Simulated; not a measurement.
Property card for Rb

Rb:
```yaml
crystal:
  lattice:
    - [-2.87371, 2.87371, 2.87371]
    - [2.87371, -2.87371, 2.87371]
    - [2.87371, 2.87371, -2.87371]
  atoms:
    - { symbol: Rb, position: [0.00000, 0.00000, 0.00000] }
```

Space group Im-3m (No. 229), bcc (W type); conventional cell a = b = c = 5.747 Å, α = β = γ = 90.00°.

Method: r²SCAN (plane waves, PAW). The cell and atoms are relaxed at this level. Other levels are named where they apply.

Cell and energy:

```yaml
volume_per_atom: 94.93 Å³
density: 1.50 g/cm³
```

Electronic structure:

```yaml
electronic_character: metallic (no gap)
Density of states at the Fermi level: 0.86 states/eV per atom (mean over ±0.08 eV)
Gap with spin–orbit coupling: none (metallic)
```

Mechanics:

```yaml
Bulk modulus (Birch–Murnaghan fit): 26 kbar
Pressure derivative B′: 3.7
Elastic constants (relaxed ions, GPa): C11 = 3.0, C12 = 2.4, C44 = 1.8
mechanical_stability: stable (all eigenvalues of C positive)
hill_bulk_and_shear_moduli: 2.6 and 0.9 GPa
Young's modulus: 2.5 GPa
Poisson's ratio: 0.34
debye_temperature_from_the_elastic_constants: 57.3 K
```

Phonons:

```yaml
dynamical_stability_on_the_path: stable (no imaginary branch)
zero_point_energy: 5.7 meV/atom
Vibrational entropy at 300 K: 74.6 J/(K·mol of atoms)
```

Measured values beside these (the calculation is for a static lattice, so differences also hold thermal and zero-point effects unless the basis says static lattice):

| quantity | measured | r²SCAN | basis and source |
|---|---|---|---|
| a (Å) | 5.576 | 5.747 | static lattice; 0 K; as given in Gábor I. Csonka, John P. Perdew, Adrienn Ruzsinszky et al., Physical Review B (2009), arXiv:0903.4037 |
| B₀ (GPa) | 2.9 | 2.6 | static lattice; 0 K; corrected for temperature and zero-point phonon effects; sources disagree; as given in H. Levämäki, M. P. J. Punkkinen, K. Kokko et al., Physical Review B (2014), arXiv:1402.3671 |
| C11 (GPa) | 3.4 | 3.0 | temperature not stated; as given in arXiv:1601.06701 |
| C12 (GPa) | 2.9 | 2.4 | temperature not stated; as given in arXiv:1601.06701 |
| C44 (GPa) | 2.2 | 1.8 | temperature not stated; as given in arXiv:1601.06701 |

The r²SCAN relaxation kept the symmetry of its start. As this level gives no gap, shear constants depend on the k-mesh and smearing (Fermi–Dirac, 0.1 eV here). As this level gives no gap, phonon frequencies hold no LO–TO term and depend on the k-mesh and smearing (Fermi–Dirac, 0.1 eV here). Scalar-relativistic: spin–orbit coupling is off unless named, which matters more the heavier the elements.

Potentials: the later of the program's two PAW sets.
